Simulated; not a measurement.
# AlBH5 (doublet): correlated methods under varied settings at distance Al1–H4 along a hydrogen transfer = 1.739 Å

What do other methods and options give for AlBH5 (doublet) at this geometry, and how long do they take?

Program: an electronic-structure code, Gaussian basis. Level of theory: the settings change from run to run. These are calculated values, not measurements.

3 further runs of the same task are left out: 3 that didn't finish.

### Step 1. What is computed

The geometry derives from fragments relaxed apart (PBE0/def2-TZVP) and kept rigid, so it is no stationary point. A hydrogen atom is moved between rigid fragments.

7 atoms, charge 0, spin multiplicity 2.

Atoms are counted from 1 here; the program's logs count them from 0.

Bond lengths: Al1–H2 1.586 Å, Al1–H3 1.586 Å, Al1–H4 1.739 Å, H4–B5 1.374 Å, B5–H6 1.191 Å, B5–H7 1.191 Å. Angles: H2–Al1–H3 120.0°, H2–Al1–H4 120.0°, H3–Al1–H4 120.0°, Al1–H4–B5 180.0°, H4–B5–H6 115.3°, H4–B5–H7 115.3°, H6–B5–H7 129.4°.

Geometry (Å):

| atom | x (Å) | y (Å) | z (Å) |
| --- | --- | --- | --- |
| Al1 | -0.95981 | 0.00000 | 0.00000 |
| H2 | -1.75273 | 1.37338 | 0.00000 |
| H3 | -1.75273 | -1.37338 | 0.00000 |
| H4 | 0.77919 | 0.00000 | 0.00000 |
| B5 | 2.15319 | 0.00000 | 0.00000 |
| H6 | 2.66227 | 0.00000 | 1.07701 |
| H7 | 2.66227 | 0.00000 | -1.07701 |

### Step 2. MP2 on UHF/def2-SVP

in.yaml reads:

```yaml
crystal:
  periodic: [false, false, false]
  atoms:
    - {symbol: Al, position_ang: [-0.959807, 0.000000, 0.000000]}
    - {symbol: H, position_ang: [-1.752731, 1.373384, 0.000000]}
    - {symbol: H, position_ang: [-1.752731, -1.373384, 0.000000]}
    - {symbol: H, position_ang: [0.779193, 0.000000, 0.000000]}
    - {symbol: B, position_ang: [2.153193, 0.000000, 0.000000]}
    - {symbol: H, position_ang: [2.662266, 0.000000, 1.077008]}
    - {symbol: H, position_ang: [2.662266, 0.000000, -1.077008]}
basis:
  gaussian: {orbitals: def2-SVP}
magnetization: {spin_polarized: true, initial_magnetization: 1}
correlation: {method: mp2, electrons: valence}
scf: {lower_state_search: off}
```

The run is started by

```
> dft run in.yaml --threads 1 --pin off --events-out ev --progress --plain --max-ram 2393MiB
```

The program printed:

```text
Functional definition: HF
  name "HF"
  cite "Fock, Z. Phys. 61, 126 (1930) doi:10.1007/BF01340294"
  parent pbe
  exchange = exact_x
  correlation = 0
these checks for a lower state are left out or cut short: stability, starts, cluster_reference, orbital_swaps, neighbouring_geometries, increment
564 factors; integrals over basis functions are off by at most 1.4e-3 eV
mean field evaluation 1: about -7325.7125 eV, gradient 1.2e1 eV
mean field evaluation 2: about -7325.7373 eV, gradient 1.2e1 eV
mean field evaluation 4: about -7327.2891 eV, gradient 1.2e0 eV
mean field evaluation 8: about -7327.3120 eV, gradient 1.7e-3 eV
mean field -7327.31200372 eV, -269.2737495064 hartree, gradient 3.1e-6 eV, S^2 0.763680; 0 other end points of the search recorded, 0 dependent functions left out
6 core orbitals not correlated: weight in the atoms' cores, before any rotation towards them, 1.000 or more for the frozen orbitals, at most 0.000 for the correlated occupied ones
reference -7327.31200372 eV, -269.2737495064 hartree; 6, 5 occupied and 45, 46 virtual orbitals, 564 factors
second order -4.38141956 eV of doubles, -0.00000000 eV of singles
Total energy: -7331.69342328 eV, -269.4347637054 hartree
Checks for a lower state left out: stability, starts, cluster_reference, orbital_swaps, neighbouring_geometries, increment
```

It took 0.42 s on 1 thread of Arm Neoverse V1, shared host.

From the report: ⟨S²⟩ of the determinant 0.764 (pure doublet: 0.75).

### Step 3. CCSD on UHF/6-31G

in.yaml: that of step 2 with these lines changed.

```diff
@@ -11,5 +11,5 @@
 basis:
-  gaussian: {orbitals: def2-SVP}
+  gaussian: {orbitals: 6-31G, fitting: {mean_field: def2-universal-jkfit}}
 magnetization: {spin_polarized: true, initial_magnetization: 1}
-correlation: {method: mp2, electrons: valence}
-scf: {lower_state_search: off}
+correlation: {method: ccsd, electrons: all}
+output: {forces: true}
```

Launched as before.

The program printed (excerpt; [...] marks lines left out):

```text
Functional definition: HF
  name "HF"
  cite "Fock, Z. Phys. 61, 126 (1930) doi:10.1007/BF01340294"
  parent pbe
[...]
293 factors; integrals over basis functions are off by at most 9.7e-2 eV
[...]
mean field -7328.39207962 eV, -269.3134415636 hartree, gradient 1.9e-6 eV, S^2 0.765474; 8 other end points of the search recorded, 0 dependent functions left out
determinant -7328.39207962 eV, -269.3134415636 hartree, with singles and doubles -7331.92790579 eV, -269.4433807784 hartree
determinant -7328.12895038 eV, -269.3037717423 hartree, with singles and doubles -7331.66948000 eV, -269.4338838061 hartree
determinant -7328.12536676 eV, -269.3036400468 hartree, with singles and doubles -7331.56327873 eV, -269.4299809812 hartree
determinant -7328.39207962 eV, -269.3134415636 hartree, with singles and doubles -7331.92807944 eV, -269.4433871599 hartree
[...]
second order -2.66153322 eV of doubles, -0.00000000 eV of singles
cycle   1  -3.53600708 eV  change   -7.3e-6 eV  update   2.9e-6
[...]
cycle   4  -3.53601164 eV  change    9.7e-7 eV  update   3.1e-7
[...]
Total energy: -7331.92809127 eV, -269.4433875947 hartree
Atom 0 at    -0.959807     0.000000     0.000000 Å, force     0.932305     0.000000    -0.000000 eV/Å
Atom 1 at    -1.752731     1.373384     0.000000 Å, force     0.100137     0.422989    -0.000000 eV/Å
Atom 2 at    -1.752731    -1.373384     0.000000 Å, force     0.100137    -0.422989    -0.000000 eV/Å
Atom 3 at     0.779193     0.000000     0.000000 Å, force    -0.435145    -0.000000     0.000000 eV/Å
Atom 4 at     2.153193     0.000000     0.000000 Å, force     0.150994    -0.000000    -0.000000 eV/Å
Atom 5 at     2.662266     0.000000     1.077008 Å, force    -0.424214     0.000000     0.420446 eV/Å
Atom 6 at     2.662266     0.000000    -1.077008 Å, force    -0.424214     0.000000    -0.420446 eV/Å
Dipole moment:    -1.006497    -0.000000     0.000000 e Å
```

Run time: 6.5 s. Hardware: 1 thread of Arm Neoverse V1, shared host.

From the report: ⟨S²⟩ of the determinant 0.765 (pure doublet: 0.75); correlation -3.5360 eV; T1 0.009; largest double amplitude 0.04.

### Step 4. CCSDT(Q) on ROHF/6-31G

in.yaml: that of step 3 with these lines changed.

```diff
@@ -11,5 +11,5 @@
 basis:
-  gaussian: {orbitals: 6-31G, fitting: {mean_field: def2-universal-jkfit}}
-magnetization: {spin_polarized: true, initial_magnetization: 1}
-correlation: {method: ccsd, electrons: all}
+  gaussian: {orbitals: 6-31G}
+magnetization: {spin_polarized: false, initial_magnetization: 1}
+correlation: {method: ccsdt_q, electrons: valence}
 output: {forces: true}
```

Launched as before.

The program printed (excerpt; [...] marks lines left out):

```text
Functional definition: HF
  name "HF"
  cite "Fock, Z. Phys. 61, 126 (1930) doi:10.1007/BF01340294"
  parent pbe
[...]
728 factors; integrals over basis functions are off by at most 1.6e-7 eV
[...]
mean field -7328.30517262 eV, -269.3102477901 hartree, gradient 1.0e-6 eV, S^2 0.750000; 9 other end points of the search recorded, 0 dependent functions left out
[...]
determinant -7328.30517262 eV, -269.3102477901 hartree, with singles and doubles -7331.80323033 eV, -269.4387990399 hartree
determinant -7328.04997069 eV, -269.3008692922 hartree, with singles and doubles -7331.53510036 eV, -269.4289454451 hartree
determinant -7328.04693824 eV, -269.3007578518 hartree, with singles and doubles -7331.54925570 eV, -269.4294656446 hartree
determinant -7328.01897069 eV, -269.2997300632 hartree, with singles and doubles -7331.44040289 eV, -269.4254653776 hartree
[...]
second order -2.56269912 eV of doubles, -0.04046159 eV of singles
cycle   1  -3.20008796 eV  change   -6.0e-1 eV  update   6.9e-2
[...]
cycle  17  -3.57721294 eV  change    2.0e-7 eV  update   2.6e-7
perturbative correction -0.00168120 eV, -0.0000617830 hartree
[...]
Total energy: -7331.88406676 eV, -269.4417697239 hartree
Atom 0 at    -0.959807     0.000000     0.000000 Å, force     0.929105     0.000000     0.000000 eV/Å
Atom 1 at    -1.752731     1.373384     0.000000 Å, force     0.086420     0.438253     0.000000 eV/Å
Atom 2 at    -1.752731    -1.373384     0.000000 Å, force     0.086420    -0.438253    -0.000000 eV/Å
Atom 3 at     0.779193     0.000000     0.000000 Å, force    -0.408291    -0.000000    -0.000000 eV/Å
Atom 4 at     2.153193     0.000000     0.000000 Å, force     0.121885    -0.000000     0.000000 eV/Å
Atom 5 at     2.662266     0.000000     1.077008 Å, force    -0.407769     0.000000     0.445112 eV/Å
Atom 6 at     2.662266     0.000000    -1.077008 Å, force    -0.407769     0.000000    -0.445112 eV/Å
Dipole moment:    -1.000718    -0.000000    -0.000000 e Å
```

Wall time 68 s (1 thread of Arm Neoverse V1, shared host); peak memory 0.71 GiB.

From the report: correlation -3.5789 eV; T1 0.017; largest double amplitude 0.05.

### Step 5. All runs side by side

| level | correlated | functions | energy (eV) | time |
| --- | --- | --- | --- | --- |
| MP2 on UHF/def2-SVP | valence | 57 | -7331.6934 | 0.42 s |
| CCSD on UHF/6-31G | all | 32 | -7331.9281 | 6.5 s |
| CCSDT(Q) on ROHF/6-31G | valence | 32 | -7331.8841 | 68 s |

### Step 6. What came out

| quantity | value |
| --- | --- |
| runs | 3 |
| quickest | MP2 on UHF/def2-SVP, 0.42 s |
| slowest | CCSDT(Q) on ROHF/6-31G, 68 s |

Total energies in different bases, with other cores or another treatment of relativity can't be set against each other. CCSDT(Q) on ROHF/6-31G took 162 times as long as MP2 on UHF/def2-SVP; the jobs differ in more than the method.
